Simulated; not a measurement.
**MgPH₂ (quartet): PBE, BLYP, r2SCAN, B97M-V, PBE0, B3LYP over vertical spin and charge gaps, def2-QZVPP**

Aim: run MgPH₂ (quartet) with these functionals over vertical spin and charge gaps, and hold them against the top wave-function level at the same points.

Program: an electronic-structure code, Gaussian basis. Level of theory: def2-QZVPP, all electrons in the functionals. These are calculated values, not measurements.

The runs, in order: PBE, BLYP, r2SCAN, B97M-V, PBE0, B3LYP, at charge 0, quartet; charge 0, doublet; charge 0, sextet; charge 1, triplet; charge 1, quintet.

## Step 1: The geometry

The geometry is a PBE0/def2-TZVP stationary point (not a proven minimum).

4 atoms, charge 0, spin multiplicity 4.

Atoms are counted from 1 here; the program's logs count them from 0.

Bond lengths: P1–Mg2 2.691 Å, P1–H3 1.421 Å, Mg2–H4 1.802 Å. Angles: Mg2–P1–H3 110.3°, P1–Mg2–H4 62.9°.

Coordinates:

```xyz
4
H2MgP
P     0.0000    0.0778    1.1641
Mg    0.0000    0.0174   -1.5257
H     0.0000   -1.2430    1.6870
H     0.0000   -1.5672   -0.6685
```

No dispersion term is added; B97M-V holds VV10 nonlocal correlation. B3LYP takes the VWN-RPA correlation.

The geometry shown and the zero of energy belong to the point charge 0, quartet. The yardstick, UCCSD(T), and other wave-function levels (R restricted, U unrestricted, valence and pair active spaces) come from earlier runs.

## Step 2: PBE, charge 0, quartet

Input file in.yaml:

```yaml
crystal:
  periodic: [false, false, false]
  atoms:
    - {symbol: P, position_ang: [0.000000, 0.077819, 1.164095]}
    - {symbol: Mg, position_ang: [0.000000, 0.017370, -1.525734]}
    - {symbol: H, position_ang: [0.000000, -1.243014, 1.686975]}
    - {symbol: H, position_ang: [0.000000, -1.567191, -0.668494]}
basis:
  gaussian: {orbitals: "def2-QZVPP.json"}
magnetization: {spin_polarized: true, initial_magnetization: 3}
hamiltonian: {xc: {name: PBE}}
output: {orbitals: {seedname: orbitals}}
```

Started as:

```bash
$ dft run in.yaml --threads 1 --pin off --events-out ev --progress --plain --max-ram 2393MiB
```

Output, cut to the lines that bear on the results:

```text
Functional definition: PBE
  name "PBE"
  cite "Perdew, Burke & Ernzerhof, Phys. Rev. Lett. 77, 3865 (1996) doi:10.1103/PhysRevLett.77.3865"
  parent pbe
[...]
846 factors; their error is unknown
[...]
mean field -14755.44670790 eV, -542.2526649142 hartree, gradient 2.2e-5 eV, S^2 3.757205; 0 other end points of the search recorded, 0 dependent functions left out
reference -14755.44675595 eV, -542.2526666800 hartree; 16, 13 occupied and 177, 180 virtual orbitals, 846 factors
Total energy: -14755.44675595 eV, -542.2526666800 hartree
```

It took 4.2 s on 1 thread of Arm Neoverse V2, shared host.

From the report: ⟨S²⟩ of the determinant 3.757 (pure quartet: 3.75).

## Step 3: PBE, charge 0, doublet

Changes to in.yaml since step 2:

```diff
@@ -9,3 +9,3 @@
   gaussian: {orbitals: "def2-QZVPP.json"}
-magnetization: {spin_polarized: true, initial_magnetization: 3}
+magnetization: {spin_polarized: true, initial_magnetization: 1}
 hamiltonian: {xc: {name: PBE}}
```

Same command.

Output, cut to the lines that bear on the results:

```text
Functional definition: PBE
  name "PBE"
  cite "Perdew, Burke & Ernzerhof, Phys. Rev. Lett. 77, 3865 (1996) doi:10.1103/PhysRevLett.77.3865"
  parent pbe
[...]
846 factors; their error is unknown
[...]
mean field -14755.36157690 eV, -542.2495364077 hartree, gradient 4.3e-6 eV, S^2 1.620164; 22 other end points of the search recorded, 0 dependent functions left out
reference -14755.36162256 eV, -542.2495380857 hartree; 15, 14 occupied and 178, 179 virtual orbitals, 846 factors
Total energy: -14755.36162256 eV, -542.2495380857 hartree
```

Wall time 75 s (1 thread of Arm Neoverse V2, shared host); peak memory 0.46 GiB.

From the report: ⟨S²⟩ of the determinant 1.620 (pure doublet: 0.75). The determinant is far from a pure spin state, so its energy mixes those of several spin states (harmless only where they are near-degenerate, as at dissociation).

From charge 0, quartet: +2.0 kcal/mol.

## Step 4: PBE, charge 0, sextet

Changes to in.yaml since step 3:

```diff
@@ -9,3 +9,3 @@
   gaussian: {orbitals: "def2-QZVPP.json"}
-magnetization: {spin_polarized: true, initial_magnetization: 1}
+magnetization: {spin_polarized: true, initial_magnetization: 5}
 hamiltonian: {xc: {name: PBE}}
```

The command is unchanged.

Output, cut to the lines that bear on the results:

```text
Functional definition: PBE
  name "PBE"
  cite "Perdew, Burke & Ernzerhof, Phys. Rev. Lett. 77, 3865 (1996) doi:10.1103/PhysRevLett.77.3865"
  parent pbe
[...]
846 factors; their error is unknown
[...]
mean field -14750.07904616 eV, -542.0554069836 hartree, gradient 2.4e-5 eV, S^2 8.755682; 4 other end points of the search recorded, 0 dependent functions left out
reference -14750.07909655 eV, -542.0554088355 hartree; 17, 12 occupied and 176, 181 virtual orbitals, 846 factors
Total energy: -14750.07909655 eV, -542.0554088355 hartree
```

It took 13 s on 1 thread of Arm Neoverse V2, shared host; peak memory 0.41 GiB.

From the report: ⟨S²⟩ of the determinant 8.756 (pure sextet: 8.75).

From charge 0, quartet: +123.8 kcal/mol.

## Step 5: PBE, charge 1, triplet

Changes to in.yaml since step 4:

```diff
@@ -9,3 +9,4 @@
   gaussian: {orbitals: "def2-QZVPP.json"}
-magnetization: {spin_polarized: true, initial_magnetization: 5}
+total_charge: 1
+magnetization: {spin_polarized: true, initial_magnetization: 2}
 hamiltonian: {xc: {name: PBE}}
```

The command is unchanged.

Output, cut to the lines that bear on the results:

```text
Functional definition: PBE
  name "PBE"
  cite "Perdew, Burke & Ernzerhof, Phys. Rev. Lett. 77, 3865 (1996) doi:10.1103/PhysRevLett.77.3865"
  parent pbe
[...]
846 factors; their error is unknown
[...]
mean field -14748.54760783 eV, -541.9991276631 hartree, gradient 2.1e-5 eV, S^2 2.007243; 6 other end points of the search recorded, 0 dependent functions left out
reference -14748.54765507 eV, -541.9991293991 hartree; 15, 13 occupied and 178, 180 virtual orbitals, 846 factors
Total energy: -14748.54765507 eV, -541.9991293991 hartree
```

Run time: 15 s. Hardware: 1 thread of Arm Neoverse V2, shared host; peak memory 0.37 GiB.

From the report: ⟨S²⟩ of the determinant 2.007 (pure triplet: 2.00).

From charge 0, quartet: +159.1 kcal/mol.

## Step 6: PBE, charge 1, quintet

Changes to in.yaml since step 5:

```diff
@@ -10,3 +10,3 @@
 total_charge: 1
-magnetization: {spin_polarized: true, initial_magnetization: 2}
+magnetization: {spin_polarized: true, initial_magnetization: 4}
 hamiltonian: {xc: {name: PBE}}
```

Same command.

Output, cut to the lines that bear on the results:

```text
Functional definition: PBE
  name "PBE"
  cite "Perdew, Burke & Ernzerhof, Phys. Rev. Lett. 77, 3865 (1996) doi:10.1103/PhysRevLett.77.3865"
  parent pbe
[...]
846 factors; their error is unknown
[...]
mean field -14745.51106344 eV, -541.8875367150 hartree, gradient 6.0e-5 eV, S^2 6.005026; 3 other end points of the search recorded, 0 dependent functions left out
reference -14745.51111361 eV, -541.8875385588 hartree; 16, 12 occupied and 177, 181 virtual orbitals, 846 factors
Total energy: -14745.51111361 eV, -541.8875385588 hartree
```

Run time: 8 s. Hardware: 1 thread of Arm Neoverse V2, shared host.

From the report: ⟨S²⟩ of the determinant 6.005 (pure quintet: 6.00).

From charge 0, quartet: +229.1 kcal/mol.

## Step 7: BLYP, charge 0, quartet

Changes to in.yaml since step 6:

```diff
@@ -9,5 +9,3 @@
   gaussian: {orbitals: "def2-QZVPP.json"}
-total_charge: 1
-magnetization: {spin_polarized: true, initial_magnetization: 4}
-hamiltonian: {xc: {name: PBE}}
-output: {orbitals: {seedname: orbitals}}
+magnetization: {spin_polarized: true, initial_magnetization: 3}
+hamiltonian: {xc: {name: BLYP}}
```

Same command.

Output, cut to the lines that bear on the results:

```text
Functional definition: BLYP
  name "BLYP"
  cite "Becke, Phys. Rev. A 38, 3098 (1988) doi:10.1103/PhysRevA.38.3098"
  cite "Lee, Yang & Parr, Phys. Rev. B 37, 785 (1988) doi:10.1103/PhysRevB.37.785"
[...]
846 factors; their error is unknown
[...]
mean field -14763.33014331 eV, -542.5423758222 hartree, gradient 2.2e-5 eV, S^2 3.756714; 0 other end points of the search recorded, 0 dependent functions left out
reference -14763.33043599 eV, -542.5423865780 hartree; 16, 13 occupied and 177, 180 virtual orbitals, 846 factors
Total energy: -14763.33043599 eV, -542.5423865780 hartree
```

Wall time 4.8 s (1 thread of Arm Neoverse V2, shared host).

From the report: ⟨S²⟩ of the determinant 3.757 (pure quartet: 3.75).

## Step 8: BLYP, charge 0, doublet

Changes to in.yaml since step 7:

```diff
@@ -9,3 +9,3 @@
   gaussian: {orbitals: "def2-QZVPP.json"}
-magnetization: {spin_polarized: true, initial_magnetization: 3}
+magnetization: {spin_polarized: true, initial_magnetization: 1}
 hamiltonian: {xc: {name: BLYP}}
```

The command is unchanged.

Output, cut to the lines that bear on the results:

```text
Functional definition: BLYP
  name "BLYP"
  cite "Becke, Phys. Rev. A 38, 3098 (1988) doi:10.1103/PhysRevA.38.3098"
  cite "Lee, Yang & Parr, Phys. Rev. B 37, 785 (1988) doi:10.1103/PhysRevB.37.785"
[...]
846 factors; their error is unknown
[...]
mean field -14763.27558973 eV, -542.5403710151 hartree, gradient 2.6e-6 eV, S^2 1.577953; 23 other end points of the search recorded, 0 dependent functions left out
reference -14763.27588102 eV, -542.5403817195 hartree; 15, 14 occupied and 178, 179 virtual orbitals, 846 factors
Total energy: -14763.27588102 eV, -542.5403817195 hartree
```

Wall time 80 s (1 thread of Arm Neoverse V2, shared host); peak memory 0.46 GiB.

From the report: ⟨S²⟩ of the determinant 1.578 (pure doublet: 0.75). The determinant is far from a pure spin state, so its energy mixes those of several spin states (harmless only where they are near-degenerate, as at dissociation).

From charge 0, quartet: +1.3 kcal/mol.

## Step 9: BLYP, charge 0, sextet

Changes to in.yaml since step 8:

```diff
@@ -9,3 +9,3 @@
   gaussian: {orbitals: "def2-QZVPP.json"}
-magnetization: {spin_polarized: true, initial_magnetization: 1}
+magnetization: {spin_polarized: true, initial_magnetization: 5}
 hamiltonian: {xc: {name: BLYP}}
```

Launched as before.

Output, cut to the lines that bear on the results:

```text
Functional definition: BLYP
  name "BLYP"
  cite "Becke, Phys. Rev. A 38, 3098 (1988) doi:10.1103/PhysRevA.38.3098"
  cite "Lee, Yang & Parr, Phys. Rev. B 37, 785 (1988) doi:10.1103/PhysRevB.37.785"
[...]
846 factors; their error is unknown
[...]
mean field -14757.62463881 eV, -542.3327023991 hartree, gradient 9.8e-6 eV, S^2 8.754134; 7 other end points of the search recorded, 0 dependent functions left out
reference -14757.62494160 eV, -542.3327135262 hartree; 17, 12 occupied and 176, 181 virtual orbitals, 846 factors
Total energy: -14757.62494160 eV, -542.3327135262 hartree
```

Wall time 23 s (1 thread of Arm Neoverse V2, shared host); peak memory 0.42 GiB.

From the report: ⟨S²⟩ of the determinant 8.754 (pure sextet: 8.75).

From charge 0, quartet: +131.6 kcal/mol.

## Step 10: BLYP, charge 1, triplet

Changes to in.yaml since step 9:

```diff
@@ -9,3 +9,4 @@
   gaussian: {orbitals: "def2-QZVPP.json"}
-magnetization: {spin_polarized: true, initial_magnetization: 5}
+total_charge: 1
+magnetization: {spin_polarized: true, initial_magnetization: 2}
 hamiltonian: {xc: {name: BLYP}}
```

Launched as before.

Output, cut to the lines that bear on the results:

```text
Functional definition: BLYP
  name "BLYP"
  cite "Becke, Phys. Rev. A 38, 3098 (1988) doi:10.1103/PhysRevA.38.3098"
  cite "Lee, Yang & Parr, Phys. Rev. B 37, 785 (1988) doi:10.1103/PhysRevB.37.785"
[...]
846 factors; their error is unknown
[...]
mean field -14756.52676100 eV, -542.2923561337 hartree, gradient 1.3e-5 eV, S^2 2.006106; 6 other end points of the search recorded, 0 dependent functions left out
reference -14756.52707437 eV, -542.2923676498 hartree; 15, 13 occupied and 178, 180 virtual orbitals, 846 factors
Total energy: -14756.52707437 eV, -542.2923676498 hartree
```

Run time: 19 s. Hardware: 1 thread of Arm Neoverse V2, shared host; peak memory 0.4 GiB.

From the report: ⟨S²⟩ of the determinant 2.006 (pure triplet: 2.00).

From charge 0, quartet: +156.9 kcal/mol.

## Step 11: BLYP, charge 1, quintet

Changes to in.yaml since step 10:

```diff
@@ -10,3 +10,3 @@
 total_charge: 1
-magnetization: {spin_polarized: true, initial_magnetization: 2}
+magnetization: {spin_polarized: true, initial_magnetization: 4}
 hamiltonian: {xc: {name: BLYP}}
```

Same command.

Output, cut to the lines that bear on the results:

```text
Functional definition: BLYP
  name "BLYP"
  cite "Becke, Phys. Rev. A 38, 3098 (1988) doi:10.1103/PhysRevA.38.3098"
  cite "Lee, Yang & Parr, Phys. Rev. B 37, 785 (1988) doi:10.1103/PhysRevB.37.785"
[...]
846 factors; their error is unknown
[...]
mean field -14753.37606030 eV, -542.1765700187 hartree, gradient 1.8e-5 eV, S^2 6.003944; 3 other end points of the search recorded, 0 dependent functions left out
reference -14753.37636537 eV, -542.1765812297 hartree; 16, 12 occupied and 177, 181 virtual orbitals, 846 factors
Total energy: -14753.37636537 eV, -542.1765812297 hartree
```

Run time: 8 s. Hardware: 1 thread of Arm Neoverse V2, shared host.

From the report: ⟨S²⟩ of the determinant 6.004 (pure quintet: 6.00).

From charge 0, quartet: +229.5 kcal/mol.

## Step 12: r2SCAN, charge 0, quartet

Changes to in.yaml since step 11:

```diff
@@ -9,4 +9,3 @@
   gaussian: {orbitals: "def2-QZVPP.json"}
-total_charge: 1
-magnetization: {spin_polarized: true, initial_magnetization: 4}
-hamiltonian: {xc: {name: BLYP}}
+magnetization: {spin_polarized: true, initial_magnetization: 3}
+hamiltonian: {xc: {name: r2SCAN}}
```

Same command.

Output, cut to the lines that bear on the results:

```text
Functional definition: r2SCAN
  name "r2SCAN"
  cite "Furness, Kaplan, Ning, Perdew & Sun, J. Phys. Chem. Lett. 11, 8208 (2020) doi:10.1021/acs.jpclett.0c02405"
  cite "Furness, Kaplan, Ning, Perdew & Sun, J. Phys. Chem. Lett. 11, 9248 (2020) doi:10.1021/acs.jpclett.0c03077"
  parent r2scan
[...]
846 factors; their error is unknown
[...]
mean field -14761.81532909 eV, -542.4867074263 hartree, gradient 3.7e-5 eV, S^2 3.766781; 0 other end points of the search recorded, 0 dependent functions left out
reference -14761.81535213 eV, -542.4867082729 hartree; 16, 13 occupied and 177, 180 virtual orbitals, 846 factors
Total energy: -14761.81535213 eV, -542.4867082729 hartree
```

Run time: 11 s. Hardware: 1 thread of Arm Neoverse V2, shared host; peak memory 0.39 GiB.

From the report: ⟨S²⟩ of the determinant 3.767 (pure quartet: 3.75).

## Step 13: r2SCAN, charge 0, doublet

Changes to in.yaml since step 12:

```diff
@@ -9,3 +9,3 @@
   gaussian: {orbitals: "def2-QZVPP.json"}
-magnetization: {spin_polarized: true, initial_magnetization: 3}
+magnetization: {spin_polarized: true, initial_magnetization: 1}
 hamiltonian: {xc: {name: r2SCAN}}
```

Same command.

Output, cut to the lines that bear on the results:

```text
Functional definition: r2SCAN
  name "r2SCAN"
  cite "Furness, Kaplan, Ning, Perdew & Sun, J. Phys. Chem. Lett. 11, 8208 (2020) doi:10.1021/acs.jpclett.0c02405"
  cite "Furness, Kaplan, Ning, Perdew & Sun, J. Phys. Chem. Lett. 11, 9248 (2020) doi:10.1021/acs.jpclett.0c03077"
  parent r2scan
[...]
846 factors; their error is unknown
[...]
mean field -14761.70193861 eV, -542.4825404029 hartree, gradient 2.9e-6 eV, S^2 1.740078; 18 other end points of the search recorded, 0 dependent functions left out
reference -14761.70196241 eV, -542.4825412775 hartree; 15, 14 occupied and 178, 179 virtual orbitals, 846 factors
Total energy: -14761.70196241 eV, -542.4825412775 hartree
```

Wall time 2.5 min (1 thread of Arm Neoverse V2, shared host); peak memory 0.52 GiB.

From the report: ⟨S²⟩ of the determinant 1.740 (pure doublet: 0.75). The determinant is far from a pure spin state, so its energy mixes those of several spin states (harmless only where they are near-degenerate, as at dissociation).

From charge 0, quartet: +2.6 kcal/mol.

## Step 14: r2SCAN, charge 0, sextet

Changes to in.yaml since step 13:

```diff
@@ -9,3 +9,3 @@
   gaussian: {orbitals: "def2-QZVPP.json"}
-magnetization: {spin_polarized: true, initial_magnetization: 1}
+magnetization: {spin_polarized: true, initial_magnetization: 5}
 hamiltonian: {xc: {name: r2SCAN}}
```

Launched as before.

Output, cut to the lines that bear on the results:

```text
Functional definition: r2SCAN
  name "r2SCAN"
  cite "Furness, Kaplan, Ning, Perdew & Sun, J. Phys. Chem. Lett. 11, 8208 (2020) doi:10.1021/acs.jpclett.0c02405"
  cite "Furness, Kaplan, Ning, Perdew & Sun, J. Phys. Chem. Lett. 11, 9248 (2020) doi:10.1021/acs.jpclett.0c03077"
  parent r2scan
[...]
846 factors; their error is unknown
[...]
mean field -14756.56040103 eV, -542.2935923818 hartree, gradient 9.0e-5 eV, S^2 8.761732; 3 other end points of the search recorded, 0 dependent functions left out
reference -14756.56042885 eV, -542.2935934044 hartree; 17, 12 occupied and 176, 181 virtual orbitals, 846 factors
Total energy: -14756.56042885 eV, -542.2935934044 hartree
```

Run time: 26 s. Hardware: 1 thread of Arm Neoverse V2, shared host; peak memory 0.41 GiB.

From the report: ⟨S²⟩ of the determinant 8.762 (pure sextet: 8.75).

From charge 0, quartet: +121.2 kcal/mol.

## Step 15: r2SCAN, charge 1, triplet

Changes to in.yaml since step 14:

```diff
@@ -9,3 +9,4 @@
   gaussian: {orbitals: "def2-QZVPP.json"}
-magnetization: {spin_polarized: true, initial_magnetization: 5}
+total_charge: 1
+magnetization: {spin_polarized: true, initial_magnetization: 2}
 hamiltonian: {xc: {name: r2SCAN}}
```

Same command.

Output, cut to the lines that bear on the results:

```text
Functional definition: r2SCAN
  name "r2SCAN"
  cite "Furness, Kaplan, Ning, Perdew & Sun, J. Phys. Chem. Lett. 11, 8208 (2020) doi:10.1021/acs.jpclett.0c02405"
  cite "Furness, Kaplan, Ning, Perdew & Sun, J. Phys. Chem. Lett. 11, 9248 (2020) doi:10.1021/acs.jpclett.0c03077"
  parent r2scan
[...]
846 factors; their error is unknown
[...]
mean field -14754.85715994 eV, -542.2309994263 hartree, gradient 2.4e-5 eV, S^2 2.016539; 3 other end points of the search recorded, 0 dependent functions left out
reference -14754.85717770 eV, -542.2310000790 hartree; 15, 13 occupied and 178, 180 virtual orbitals, 846 factors
Total energy: -14754.85717770 eV, -542.2310000790 hartree
```

It took 18 s on 1 thread of Arm Neoverse V2, shared host; peak memory 0.39 GiB.

From the report: ⟨S²⟩ of the determinant 2.017 (pure triplet: 2.00).

From charge 0, quartet: +160.5 kcal/mol.

## Step 16: r2SCAN, charge 1, quintet

Changes to in.yaml since step 15:

```diff
@@ -10,3 +10,3 @@
 total_charge: 1
-magnetization: {spin_polarized: true, initial_magnetization: 2}
+magnetization: {spin_polarized: true, initial_magnetization: 4}
 hamiltonian: {xc: {name: r2SCAN}}
```

The command is unchanged.

Output, cut to the lines that bear on the results:

```text
Functional definition: r2SCAN
  name "r2SCAN"
  cite "Furness, Kaplan, Ning, Perdew & Sun, J. Phys. Chem. Lett. 11, 8208 (2020) doi:10.1021/acs.jpclett.0c02405"
  cite "Furness, Kaplan, Ning, Perdew & Sun, J. Phys. Chem. Lett. 11, 9248 (2020) doi:10.1021/acs.jpclett.0c03077"
  parent r2scan
[...]
846 factors; their error is unknown
[...]
mean field -14751.97778906 eV, -542.1251844982 hartree, gradient 2.3e-5 eV, S^2 6.009548; 2 other end points of the search recorded, 0 dependent functions left out
reference -14751.97780765 eV, -542.1251851814 hartree; 16, 12 occupied and 177, 181 virtual orbitals, 846 factors
Total energy: -14751.97780765 eV, -542.1251851814 hartree
```

Run time: 12 s. Hardware: 1 thread of Arm Neoverse V2, shared host; peak memory 0.26 GiB.

From the report: ⟨S²⟩ of the determinant 6.010 (pure quintet: 6.00).

From charge 0, quartet: +226.9 kcal/mol.

## Step 17: B97M-V, charge 0, quartet

Changes to in.yaml since step 16:

```diff
@@ -9,4 +9,3 @@
   gaussian: {orbitals: "def2-QZVPP.json"}
-total_charge: 1
-magnetization: {spin_polarized: true, initial_magnetization: 4}
-hamiltonian: {xc: {name: r2SCAN}}
+magnetization: {spin_polarized: true, initial_magnetization: 3}
+hamiltonian: {xc: {name: B97M-V}}
```

The command is unchanged.

Output, cut to the lines that bear on the results:

```text
Functional definition: B97M-V
  name "B97M-V"
  cite "Mardirossian & Head-Gordon, J. Chem. Phys. 142, 074111 (2015) doi:10.1063/1.4907719"
  cite "Becke, J. Chem. Phys. 107, 8554 (1997) doi:10.1063/1.475007"
  cite "Vydrov & Van Voorhis, J. Chem. Phys. 133, 244103 (2010) doi:10.1063/1.3521275"
  # Of w^i u^j: cxij and so on, Table III.
[...]
  gx(w, u) = cx00 + cx01*u + cx02*u^2 + (cx10 + cx11*u)*w
[...]
  gos(w, u) = cos00 + cos01*u + cos03*u^3 + cos10*w + cos32*w^3*u^2
[...]
      + integral(e_c_pw_mod_opposite_spin*gos(b97_w_opposite, b97_u_opposite)) + vv10(b, c)
846 factors; their error is unknown
[...]
mean field -14759.58133288 eV, -542.4046095799 hartree, gradient 7.5e-5 eV, S^2 3.758934; 0 other end points of the search recorded, 0 dependent functions left out
reference -14759.58140233 eV, -542.4046121322 hartree; 16, 13 occupied and 177, 180 virtual orbitals, 846 factors
Total energy: -14759.58140233 eV, -542.4046121322 hartree
```

Run time: 18 s. Hardware: 1 thread of Arm Neoverse V2, shared host; peak memory 0.34 GiB.

From the report: ⟨S²⟩ of the determinant 3.759 (pure quartet: 3.75).

## Step 18: B97M-V, charge 0, doublet

Changes to in.yaml since step 17:

```diff
@@ -9,3 +9,3 @@
   gaussian: {orbitals: "def2-QZVPP.json"}
-magnetization: {spin_polarized: true, initial_magnetization: 3}
+magnetization: {spin_polarized: true, initial_magnetization: 1}
 hamiltonian: {xc: {name: B97M-V}}
```

The command is unchanged.

Output, cut to the lines that bear on the results:

```text
Functional definition: B97M-V
  name "B97M-V"
  cite "Mardirossian & Head-Gordon, J. Chem. Phys. 142, 074111 (2015) doi:10.1063/1.4907719"
  cite "Becke, J. Chem. Phys. 107, 8554 (1997) doi:10.1063/1.475007"
  cite "Vydrov & Van Voorhis, J. Chem. Phys. 133, 244103 (2010) doi:10.1063/1.3521275"
  # Of w^i u^j: cxij and so on, Table III.
[...]
  gx(w, u) = cx00 + cx01*u + cx02*u^2 + (cx10 + cx11*u)*w
[...]
  gos(w, u) = cos00 + cos01*u + cos03*u^3 + cos10*w + cos32*w^3*u^2
[...]
      + integral(e_c_pw_mod_opposite_spin*gos(b97_w_opposite, b97_u_opposite)) + vv10(b, c)
846 factors; their error is unknown
[...]
mean field -14759.46471439 eV, -542.4003239291 hartree, gradient 1.6e-5 eV, S^2 1.602210; 5 other end points of the search recorded, 0 dependent functions left out
reference -14759.46478107 eV, -542.4003263799 hartree; 15, 14 occupied and 178, 179 virtual orbitals, 846 factors
Total energy: -14759.46478107 eV, -542.4003263799 hartree
```

Wall time 2.9 min (1 thread of Arm Neoverse V2, shared host); peak memory 0.6 GiB.

From the report: ⟨S²⟩ of the determinant 1.602 (pure doublet: 0.75). The determinant is far from a pure spin state, so its energy mixes those of several spin states (harmless only where they are near-degenerate, as at dissociation).

From charge 0, quartet: +2.7 kcal/mol.

(Continued in part 2 of 2.)
